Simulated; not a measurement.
TiRu (CsCl type, Pm-3m), plane-wave PAW LDA, all energies at zero smearing, with the estimated change up to a 700 eV cutoff added, with one set of potentials and settings (totals compare only within such a set). Cell of 2 atoms (1 Ti, 1 Ru): -8210.134 eV.

```
element                reference phase  E (eV/atom)
-------  -----------------------------  -----------
Ti         P6/mmm, 3 atoms in the cell   -2450.3259
Ru       P6_3/mmc, 2 atoms in the cell   -5758.2926
```

Formation energy per atom, worked out: (-8210.134 − 1×(-2450.3259) − 1×(-5758.2926))/2 = -0.758 eV/atom (-73 kJ per mol of atoms), at 0 K, without zero-point energy or fitted corrections.

Measured, for comparison: ΔH_f (eV/atom) -0.80 [room temperature; 298 K; as given in Amanda Wang, Ryan Kingsbury, Matthew McDermott et al., Scientific Reports (2021), doi:10.1038/s41598-021-94550-5] against -0.76. The calculation is for a static lattice.

The first step of the workflow began from a Materials Project structure, measured or hypothetical; the Crystallography Open Database files this formula in space group No. 221, but the cells were not matched. Whether it is the stable phase at ambient conditions was not checked. The cell keeps a stress of up to 0.2 GPa. The LDA relaxation kept the symmetry of its start; of distortions, only those at the zone centre were tested. No spin polarisation was allowed. The references are the lowest solids computed at this level, not always the standard phases.

Potentials: the later of the program's two PAW sets.
